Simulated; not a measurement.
# Al₂H (quartet): correlated methods under varied settings at distance Al1–Al2 = 2.099 Å

Aim: run Al₂H (quartet) at one geometry under a spread of methods and options, and see what each costs and gives.

Computed with an electronic-structure code, Gaussian basis. Level: the settings change from run to run.

20 further runs of the same task are left out: 18 that didn't finish, 2 set aside as unsound or not needed.

**1. What is computed**

The geometry derives from a PBE0/def2-TZVP stationary point (not a proven minimum). One bond is set to the value named and the two fragments are kept rigid.

3 atoms, charge 0, spin multiplicity 4.

Atoms are counted from 1 here; the program's logs count them from 0.

Bond lengths: Al1–Al2 2.099 Å, Al1–H3 1.583 Å. Angles: Al2–Al1–H3 180.0°.

**2. CCSD(T) on ROHF/6-31G***

The input, in.yaml:

```yaml
crystal:
  periodic: [false, false, false]
  atoms:
    - {symbol: Al, position_ang: [0.000000, 0.000000, 0.171918]}
    - {symbol: Al, position_ang: [0.000000, 0.000000, -1.927082]}
    - {symbol: H, position_ang: [0.000000, 0.000000, 1.755165]}
basis:
  gaussian: {orbitals: "6-31G*"}
magnetization: {spin_polarized: false, initial_magnetization: 3}
hamiltonian: {pseudopotentials: {relativity: none}}
correlation: {method: ccsd_t, electrons: valence}
output: {forces: true}
```

Run with:

```
dft run in.yaml --threads 1 --pin off --events-out ev --progress --plain --max-ram 2393MiB
```

The program printed:

```text
Functional definition: HF
  name "HF"
  cite "Fock, Z. Phys. 61, 126 (1930) doi:10.1007/BF01340294"
  parent pbe
  exchange = exact_x
  correlation = 0
364 factors; integrals over basis functions are off by at most 8.9e-4 eV
mean field evaluation 1: about -13177.2134 eV, gradient 6.6e0 eV
mean field evaluation 2: about -13177.2319 eV, gradient 6.6e0 eV
mean field evaluation 4: about -13178.1313 eV, gradient 1.0e0 eV
mean field evaluation 8: about -13178.1765 eV, gradient 2.9e-1 eV
mean field evaluation 16: about -13177.2134 eV, gradient 6.6e0 eV
mean field evaluation 32: about -13175.3584 eV, gradient 6.0e-3 eV
mean field evaluation 64: about -13175.3583 eV, gradient 3.6e-2 eV
mean field evaluation 96: about -13174.6138 eV, gradient 7.7e-4 eV
mean field -13178.18179485 eV, -484.2892484682 hartree, gradient 2.0e-6 eV, S^2 3.750000; 1 other end points of the search recorded, 0 dependent functions left out
determinant -13178.18179485 eV, -484.2892484682 hartree, with singles and doubles -13180.86077068 eV, -484.3876990143 hartree
determinant -13175.35837359 eV, -484.1854896509 hartree, with singles and doubles -13177.86113779 eV, -484.2774645385 hartree
10 core orbitals not correlated: weight in the atoms' cores, before any rotation towards them, 1.000 or more for the frozen orbitals, at most 0.000 for the correlated occupied ones
reference -13178.18179485 eV, -484.2892484682 hartree; 5, 2 occupied and 25, 28 virtual orbitals, 364 factors
second order -2.02808028 eV of doubles, -0.02349075 eV of singles
cycle   1  -2.67901381 eV  change   -3.8e-5 eV  update   6.5e-4
cycle   2  -2.67902929 eV  change   -1.5e-5 eV  update   3.8e-4
cycle   3  -2.67899420 eV  change    3.5e-5 eV  update   1.4e-4
cycle   4  -2.67897522 eV  change    1.9e-5 eV  update   7.2e-5
cycle   5  -2.67904860 eV  change   -7.3e-5 eV  update   2.8e-5
cycle   6  -2.67907623 eV  change   -2.8e-5 eV  update   7.3e-6
cycle   7  -2.67908103 eV  change   -4.8e-6 eV  update   2.7e-6
cycle   8  -2.67908027 eV  change    7.7e-7 eV  update   1.1e-6
cycle   9  -2.67907988 eV  change    3.9e-7 eV  update   3.4e-7
perturbative correction -0.11066781 eV, -0.0040669668 hartree
the calculation of the forces begins
Total energy: -13180.97154253 eV, -484.3917698046 hartree
Atom 0 at     0.000000     0.000000     0.171918 Å, force    -0.000000     0.000000     4.148452 eV/Å
Atom 1 at     0.000000     0.000000    -1.927082 Å, force     0.000000    -0.000000    -4.353963 eV/Å
Atom 2 at     0.000000     0.000000     1.755165 Å, force     0.000000     0.000000     0.205511 eV/Å
Dipole moment:     0.000000     0.000000    -0.005950 e Å
```

Wall time 1.5 s (1 thread of AMD EPYC 7B13, shared host).

From the report: correlation -2.7897 eV; T1 0.031; largest double amplitude 0.07.

**3. BCCD on ROHF/6-31G**

The input, in.yaml:

```yaml
crystal:
  periodic: [false, false, false]
  atoms:
    - {symbol: Al, position_ang: [0.000000, 0.000000, 0.171918]}
    - {symbol: Al, position_ang: [0.000000, 0.000000, -1.927082]}
    - {symbol: H, position_ang: [0.000000, 0.000000, 1.755165]}
basis:
  gaussian: {orbitals: 6-31G}
magnetization: {spin_polarized: false, initial_magnetization: 3}
correlation: {method: bccd, electrons: outside_noble_gas, diis_vectors: 1}
```

Launched as before.

The program printed:

```text
Functional definition: HF
  name "HF"
  cite "Fock, Z. Phys. 61, 126 (1930) doi:10.1007/BF01340294"
  parent pbe
  exchange = exact_x
  correlation = 0
308 factors; integrals over basis functions are off by at most 1.3e-4 eV
mean field evaluation 1: about -13176.5152 eV, gradient 6.1e0 eV
mean field evaluation 2: about -13176.5338 eV, gradient 6.2e0 eV
mean field evaluation 4: about -13177.4602 eV, gradient 1.2e0 eV
mean field evaluation 8: about -13177.5240 eV, gradient 7.8e-3 eV
mean field evaluation 16: about -13177.4237 eV, gradient 1.2e0 eV
mean field evaluation 32: about -13174.8256 eV, gradient 3.3e-1 eV
mean field evaluation 64: about -13173.9602 eV, gradient 5.7e-1 eV
mean field -13177.52405708 eV, -484.2650770512 hartree, gradient 1.7e-6 eV, S^2 3.750000; 1 other end points of the search recorded, 0 dependent functions left out
mean field evaluation 96: about -13177.5644 eV, gradient 1.3e-3 eV
determinant -13177.52405708 eV, -484.2650770512 hartree, with singles and doubles -13179.27055641 eV, -484.3292597176 hartree
determinant -13174.81314201 eV, -484.1654527599 hartree, with singles and doubles -13176.24717891 eV, -484.2181526439 hartree
10 core orbitals not correlated: weight in the atoms' cores, before any rotation towards them, 1.000 or more for the frozen orbitals, at most 0.000 for the correlated occupied ones
reference -13177.52405708 eV, -484.2650770512 hartree; 5, 2 occupied and 13, 16 virtual orbitals, 308 factors
second order -1.19795164 eV of doubles, -0.02129876 eV of singles
cycle   1  -1.74816034 eV  change   -1.7e-3 eV  update   5.3e-3
cycle   2  -1.74526614 eV  change    2.9e-3 eV  update   2.2e-3
cycle   3  -1.74456890 eV  change    7.0e-4 eV  update   1.2e-3
cycle   4  -1.74488344 eV  change   -3.1e-4 eV  update   4.7e-4
cycle   5  -1.74513367 eV  change   -2.5e-4 eV  update   2.0e-4
cycle   6  -1.74524855 eV  change   -1.1e-4 eV  update   7.6e-5
cycle   7  -1.74529106 eV  change   -4.3e-5 eV  update   3.5e-5
cycle   8  -1.74530803 eV  change   -1.7e-5 eV  update   1.8e-5
cycle   9  -1.74531172 eV  change   -3.7e-6 eV  update   1.1e-5
cycle  10  -1.74531102 eV  change    6.9e-7 eV  update   6.3e-6
cycle  11  -1.74530884 eV  change    2.2e-6 eV  update   3.5e-6
Total energy: -13179.26936592 eV, -484.3292159679 hartree
```

Run time: 0.57 s. Hardware: 1 thread of AMD EPYC 7B13, shared host.

From the report: correlation -1.7453 eV; largest double amplitude 0.08.

**4. CASSCF(7,6)/6-31G**

Edit in.yaml of step 3 so:

```diff
@@ -9,2 +9,2 @@
 magnetization: {spin_polarized: false, initial_magnetization: 3}
-correlation: {method: bccd, electrons: outside_noble_gas, diis_vectors: 1}
+correlation: {active_space: {window: {electrons: 7, orbitals: 6}}}
```

The command is unchanged.

The program printed:

```text
Functional definition: HF
  name "HF"
  cite "Fock, Z. Phys. 61, 126 (1930) doi:10.1007/BF01340294"
  parent pbe
  exchange = exact_x
  correlation = 0
308 factors; integrals over basis functions are off by at most 1.3e-4 eV
mean field evaluation 1: about -13176.5152 eV, gradient 6.1e0 eV
mean field evaluation 2: about -13176.5338 eV, gradient 6.2e0 eV
mean field evaluation 4: about -13177.4602 eV, gradient 1.2e0 eV
mean field evaluation 8: about -13177.5240 eV, gradient 7.8e-3 eV
mean field -13177.52405708 eV, -484.2650770512 hartree, gradient 1.7e-6 eV, S^2 3.750000; 0 other end points of the search recorded, 0 dependent functions left out
reference -13177.52405708 eV, -484.2650770512 hartree; 15, 12 occupied and 13, 16 virtual orbitals, 308 factors
state -13177.97264849 eV, -484.2815624815 hartree
Total energy: -13177.97264849 eV, -484.2815624815 hartree
```

Run time: 0.45 s. Hardware: 1 thread of AMD EPYC 7B13, shared host.

From the report: 90 determinants; active occupations 2.00, 1.97, 1.00, 1.00, 1.00, 0.03.

**5. CASCI(7,5)/6-31G**

Edit in.yaml of step 4 so:

```diff
@@ -9,2 +9,3 @@
 magnetization: {spin_polarized: false, initial_magnetization: 3}
-correlation: {active_space: {window: {electrons: 7, orbitals: 6}}}
+correlation: {active_space: {window: {electrons: 7, orbitals: 5}, fixed_orbitals: true}}
+scf: {lower_state_search: light}
```

The command is unchanged.

The program printed:

```text
Functional definition: HF
  name "HF"
  cite "Fock, Z. Phys. 61, 126 (1930) doi:10.1007/BF01340294"
  parent pbe
  exchange = exact_x
  correlation = 0
308 factors; integrals over basis functions are off by at most 1.3e-4 eV
mean field evaluation 1: about -13176.5152 eV, gradient 6.1e0 eV
mean field evaluation 2: about -13176.5338 eV, gradient 6.2e0 eV
mean field evaluation 4: about -13177.4602 eV, gradient 1.2e0 eV
mean field evaluation 8: about -13177.5240 eV, gradient 7.8e-3 eV
mean field -13177.52405708 eV, -484.2650770512 hartree, gradient 1.7e-6 eV, S^2 3.750000; 0 other end points of the search recorded, 0 dependent functions left out
reference -13177.52405708 eV, -484.2650770512 hartree; 15, 12 occupied and 13, 16 virtual orbitals, 308 factors
state -13177.52405708 eV, -484.2650770512 hartree
Total energy: -13177.52405708 eV, -484.2650770512 hartree
```

Wall time 0.18 s (1 thread of AMD EPYC 7B13, shared host).

From the report: 3 determinants; active occupations 2.00, 2.00, 1.00, 1.00, 1.00. With so small a space the active step adds no correlation: the energy is the mean field's.

**6. CCSDT on UHF/6-31G**

The input, in.yaml:

```yaml
crystal:
  periodic: [false, false, false]
  atoms:
    - {symbol: Al, position_ang: [0.000000, 0.000000, 0.171918]}
    - {symbol: Al, position_ang: [0.000000, 0.000000, -1.927082]}
    - {symbol: H, position_ang: [0.000000, 0.000000, 1.755165]}
basis:
  gaussian: {orbitals: 6-31G}
magnetization: {spin_polarized: true, initial_magnetization: 3}
correlation: {method: ccsdt, electrons: outside_noble_gas, diis_vectors: 4}
output: {forces: true}
```

Same command.

The program printed:

```text
Functional definition: HF
  name "HF"
  cite "Fock, Z. Phys. 61, 126 (1930) doi:10.1007/BF01340294"
  parent pbe
  exchange = exact_x
  correlation = 0
538 factors; integrals over basis functions are off by at most 1.2e-7 eV
mean field evaluation 1: about -13176.5149 eV, gradient 5.5e0 eV
mean field evaluation 2: about -13176.5444 eV, gradient 5.5e0 eV
mean field evaluation 4: about -13177.4659 eV, gradient 1.3e0 eV
mean field evaluation 8: about -13177.5638 eV, gradient 1.2e-1 eV
mean field evaluation 16: about -13177.1947 eV, gradient 2.7e0 eV
mean field evaluation 32: about -13174.8681 eV, gradient 7.5e-3 eV
mean field -13177.56449593 eV, -484.2665631513 hartree, gradient 2.1e-6 eV, S^2 3.757650; 1 other end points of the search recorded, 0 dependent functions left out
determinant -13177.56449593 eV, -484.2665631513 hartree, with singles and doubles -13179.27141929 eV, -484.3292914280 hartree
determinant -13174.86810069 eV, -484.1674724542 hartree, with singles and doubles -13176.24745890 eV, -484.2181629332 hartree
10 core orbitals not correlated: weight in the atoms' cores, before any rotation towards them, 1.000 or more for the frozen orbitals, at most 0.000 for the correlated occupied ones
reference -13177.56449593 eV, -484.2665631513 hartree; 5, 2 occupied and 13, 16 virtual orbitals, 538 factors
second order -1.18226271 eV of doubles, -0.00000000 eV of singles
cycle   1  -1.50241432 eV  change   -3.2e-1 eV  update   6.6e-2
cycle   2  -1.72245534 eV  change   -2.2e-1 eV  update   3.5e-2
cycle   3  -1.75254362 eV  change   -3.0e-2 eV  update   1.4e-2
cycle   4  -1.76208456 eV  change   -9.5e-3 eV  update   6.7e-3
cycle   5  -1.76283706 eV  change   -7.5e-4 eV  update   3.1e-3
cycle   6  -1.76232485 eV  change    5.1e-4 eV  update   1.2e-3
cycle   7  -1.76240716 eV  change   -8.2e-5 eV  update   5.4e-4
cycle   8  -1.76259925 eV  change   -1.9e-4 eV  update   2.9e-4
cycle   9  -1.76278977 eV  change   -1.9e-4 eV  update   1.5e-4
cycle  10  -1.76287462 eV  change   -8.5e-5 eV  update   7.9e-5
cycle  11  -1.76290673 eV  change   -3.2e-5 eV  update   4.1e-5
cycle  12  -1.76291674 eV  change   -1.0e-5 eV  update   2.3e-5
cycle  13  -1.76292416 eV  change   -7.4e-6 eV  update   1.3e-5
cycle  14  -1.76292999 eV  change   -5.8e-6 eV  update   8.0e-6
cycle  15  -1.76293524 eV  change   -5.2e-6 eV  update   4.5e-6
cycle  16  -1.76293718 eV  change   -1.9e-6 eV  update   2.4e-6
cycle  17  -1.76293794 eV  change   -7.6e-7 eV  update   1.4e-6
cycle  18  -1.76293792 eV  change    2.2e-8 eV  update   8.1e-7
the calculation of the forces begins
Total energy: -13179.32743384 eV, -484.3313499247 hartree
Atom 0 at     0.000000     0.000000     0.171918 Å, force    -0.000000     0.000000     4.858054 eV/Å
Atom 1 at     0.000000     0.000000    -1.927082 Å, force    -0.000000     0.000000    -5.356057 eV/Å
Atom 2 at     0.000000     0.000000     1.755165 Å, force    -0.000000    -0.000000     0.498004 eV/Å
Dipole moment:     0.000000    -0.000000    -0.060715 e Å
```

Wall time 2.8 s (1 thread of AMD EPYC 7B13, shared host).

From the report: ⟨S²⟩ of the determinant 3.758 (pure quartet: 3.75); correlation -1.7629 eV; T1 0.026; largest double amplitude 0.08.

**7. The runs in one table**

Where basis and cores are those of an earlier FCI/6-31G run (-13179.3320 eV), and the state is the same kind, the miss against it is given.

| level | correlated | functions | energy (eV) | from FCI (meV) | time |
| --- | --- | --- | --- | --- | --- |
| CCSD(T) on ROHF/6-31G* | valence | 40 | -13180.9715 |  | 1.5 s |
| BCCD on ROHF/6-31G | outside noble gas | 28 | -13179.2694 | 62.6 | 0.57 s |
| CASSCF(7,6)/6-31G |  | 28 | -13177.9726 | 1359.3 | 0.45 s |
| CASCI(7,5)/6-31G |  | 28 | -13177.5241 | 1807.9 | 0.18 s |
| CCSDT on UHF/6-31G | outside noble gas | 28 | -13179.3274 | 4.6 | 2.8 s |

**8. Summary of results**

```
quantity                      value
    runs                          5
quickest   CASCI(7,5)/6-31G, 0.18 s
 slowest  CCSDT on UHF/6-31G, 2.8 s
```

Total energies in different bases, with other cores or another treatment of relativity can't be set against each other. CCSDT on UHF/6-31G took 15 times as long as CASCI(7,5)/6-31G; the jobs differ in more than the method. Among the correlated runs with a miss given, it spans +5 to +63 meV. Hartree-Fock, CASSCF and CASCI lack dynamic correlation by design.
